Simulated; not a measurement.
# BS (doublet): trial inputs and their diagnosis at distance B1–S2 = 2.909 Å

2 inputs are run for BS (doublet) as typed; the log has to tell whether the result can be used and what must change.

Method: the settings change from run to run; program: unnamed code, Gaussian basis.

25 further runs of the same task are left out: 2 for a known fault of the program, 14 that didn't finish, 9 set aside as unsound or not needed.

### 1 What is computed

The geometry derives from a PBE0/def2-TZVP stationary point (not a proven minimum). One bond is set to the value named and the two fragments are kept rigid.

2 atoms, charge 0, spin multiplicity 2.

Atoms are counted from 1 here; the program's logs count them from 0.

No contacts short enough for the rule that draws bonds.

### 2 Input 1

The input, in.yaml:

```yaml
crystal:
  periodic: [false, false, false]
  atoms:
    - {symbol: B, position_ang: [0.000000, 0.000000, 0.000000]}
    - {symbol: S, position_ang: [0.000000, 0.000000, 2.909000]}
basis:
  gaussian: {orbitals: 6-31G}
magnetization: {spin_polarized: false, initial_magnetization: 1}
correlation: {active_space: {ras: {orbitals: [4, 1, 11], electrons: 29, max_holes: 2, max_particles: 2}, fixed_orbitals: true}}
output: {forces: true}
```

Command:

```sh
dft run in.yaml --threads 1 --pin off --events-out ev --progress --plain --max-ram 2393MiB
```

Log:

```text
Functional definition: HF
  name "HF"
  cite "Fock, Z. Phys. 61, 126 (1930) doi:10.1007/BF01340294"
  parent pbe
  exchange = exact_x
  correlation = 0
266 factors; integrals over basis functions are off by at most 2.2e-4 eV
mean field evaluation 1: about -11478.7672 eV, gradient 1.7e1 eV
mean field evaluation 2: about -11478.7786 eV, gradient 1.7e1 eV
mean field evaluation 4: about -11481.4812 eV, gradient 5.2e0 eV
mean field evaluation 8: about -11481.6783 eV, gradient 6.6e-1 eV
mean field evaluation 16: about -11481.7254 eV, gradient 2.8e-2 eV
mean field evaluation 32: about -11482.5301 eV, gradient 2.0e0 eV
mean field evaluation 64: about -11480.0223 eV, gradient 1.5e-1 eV
mean field evaluation 96: about -11480.5764 eV, gradient 1.9e-1 eV
mean field evaluation 128: about -11480.1785 eV, gradient 1.1e0 eV
mean field evaluation 160: about -11480.4708 eV, gradient 3.7e0 eV
mean field evaluation 192: about -11481.3687 eV, gradient 1.3e1 eV
mean field evaluation 224: about -11481.6275 eV, gradient 1.6e0 eV
mean field -11482.57084257 eV, -421.9766952985 hartree, gradient 1.2e-6 eV, S^2 0.750000; 13 other end points of the search recorded, 0 dependent functions left out
reference -11482.57084257 eV, -421.9766952985 hartree; 11, 10 occupied and 11, 12 virtual orbitals, 266 factors
Error: 29 electrons in 16 orbitals form no window around the highest filled level of the reference
```

Run time: 0.42 s. Hardware: 1 thread of Arm Neoverse V2, shared host.

What is wrong: The run stopped with an error. The electron count of the restricted space is wrong. Cure: count the correlated electrons again.

### 3 Input 2

The input, in.yaml:

```yaml
crystal:
  periodic: [false, false, false]
  atoms:
    - {symbol: B, position_ang: [0.000000, 0.000000, 0.000000]}
    - {symbol: S, position_ang: [0.000000, 0.000000, 2.909000]}
basis:
  gaussian: {orbitals: 6-31G}
magnetization: {spin_polarized: false, initial_magnetization: 1}
correlation: {method: ccsd_t, frozen_orbitals: {B: 9}}
accuracy: high
scf: {lower_state_search: off}
```

Same command.

Log:

```text
Functional definition: HF
  name "HF"
  cite "Fock, Z. Phys. 61, 126 (1930) doi:10.1007/BF01340294"
  parent pbe
  exchange = exact_x
  correlation = 0
these checks for a lower state are left out or cut short: stability, starts, cluster_reference, orbital_swaps, neighbouring_geometries, increment
Error: "frozen_orbitals" has no count for S
```

Run time: 0.03 s. Hardware: 1 thread of Arm Neoverse V2, shared host.

What is wrong: The run was refused. The frozen-orbital counts are incomplete or too large. Cure: leave frozen_orbitals out, or give each element a count that its core has.

### 4 Summary

```csv
input,level,ended,cause,time
1,CISD/6-31G,stopped by an error,the electron count of the restricted space is wrong,0.42 s
2,CCSD(T) on ROHF/6-31G,refused,the frozen-orbital counts are incomplete or too large,0.03 s
```

1 stopped by an error, 1 refused.
